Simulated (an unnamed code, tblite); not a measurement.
# How well does each level of theory give the band gap of tetradymite Sb2Te3?

Reference value: 0.3 eV (measured, temperature not stated, no zero-point or thermal correction, compiled measured gap; kind and temperature not stated, sources range from 0.17 to 0.30; as tabulated in Kothakonda et al. (2022), arXiv:2208.02841).

```
level (code)              value (eV)  cell (Å³/atom)  difference (eV)
-------------------  ---------------  --------------  ---------------
GFN1-xTB (tblite)               0.82           29.56            +0.52
LDA+SOC (unnamed code)     0.09 (indirect)           31.75            -0.21
PBE+SOC (unnamed code)     0.10 (indirect)           31.75            -0.20
PBEsol+SOC (unnamed code)  0.10 (indirect)           31.75            -0.20
r²SCAN+SOC (unnamed code)  0.13 (indirect)           31.75            -0.17
HSE06+SOC (unnamed code)              0.18           31.75            -0.12
```

Leaving aside GFN1-xTB, which can be fitted to such values or carry a doubt: With a margin of 0.15 eV (twice that across the reference) picked here for doubts on the reference and the settings, and for temperature and zero-point motion, these levels can't be ranked.

Semilocal Kohn–Sham gaps run low as a rule, and all computed values are for a static lattice, while measured ones hold electron–phonon shifts unless said otherwise. Levels without +SOC have no spin–orbit coupling; where heavier elements are present it shifts gaps, mostly down, and can invert bands.  GFN1-xTB and HSE06+SOC: the gap is read on the supercell or k mesh (6×6×6 for HSE06+SOC) of the run alone and can be too large. GFN1-xTB: the method was fitted mainly to molecules. Values are at the measured cell (atoms relaxed with PBEsol); GFN1-xTB at the level's own relaxed cell. Cutoffs and k meshes differ between the levels. The unnamed code's density-functional and Hartree–Fock values are scalar-relativistic unless marked +SOC, with PAW data made under PBE.

Differences are worked out from the printed values.

The unnamed code is a first-principles code.
